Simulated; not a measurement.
SnTe (rock salt): measured values beside static-lattice DFT from the program (plane waves, PAW), each functional on its own relaxed cell.

Basis and source of the measured values:
- a, V: room temperature; as given in Ayanesh Maiti, Ankita Singh, Kartik K. Iyer et al., Applied Physics Letters (2022), arXiv:2109.01420
- B₀, K_Hill, G_Hill: temperature not stated; as given in Cormac Toher, Corey Oses, Jose J. Plata et al., Physical Review Materials (2017), arXiv:1611.05714
- gap: bulk gap, ARPES or transport; rounded; 0 K or low temperature; 4 K; as given in Yoichi Ando, Journal of the Physical Society of Japan (2013), arXiv:1304.5693
- C11, C12, C44: temperature not stated; as given in arXiv:1811.08464
- ΔH_f: room temperature; 298 K; as given in Amanda Wang, Ryan Kingsbury, Matthew McDermott et al., Scientific Reports (2021), doi:10.1038/s41598-021-94550-5

| quantity | measured | r²SCAN |
|---|---|---|
| a (Å) | 6.316 | 6.374 |
| V (Å³/atom) | 31.50 | 32.37 |
| B₀ (GPa) | 37.8 | 43.8 |
| gap (eV) | 0.30 | 0.14 |
| K_Hill (GPa) | 37.8 | 44.5 |
| G_Hill (GPa) | 20.8 | 30.5 |
| C11 (GPa) | 109 | 126 |
| C12 (GPa) | 2.1 | 3.7 |
| C44 (GPa) | 9.7 | 18.4 |
| ΔH_f (eV/atom) | -0.31 | -0.26 |
| gap with spin–orbit coupling (eV) | 0.30 | 0.09 |

Where the basis is not the static lattice, differences also hold thermal and zero-point effects, which the calculations leave out.

Unstable at this level: SnTe, rock salt. The cell was relaxed under the symmetry of its start. Spin–orbit coupling is left out wherever it is not named.

Potentials: the later of the program's two PAW sets.

The program is a plane-wave DFT code.

Formation energies count from the lowest solids of the elements computed at the same level, not from gases.
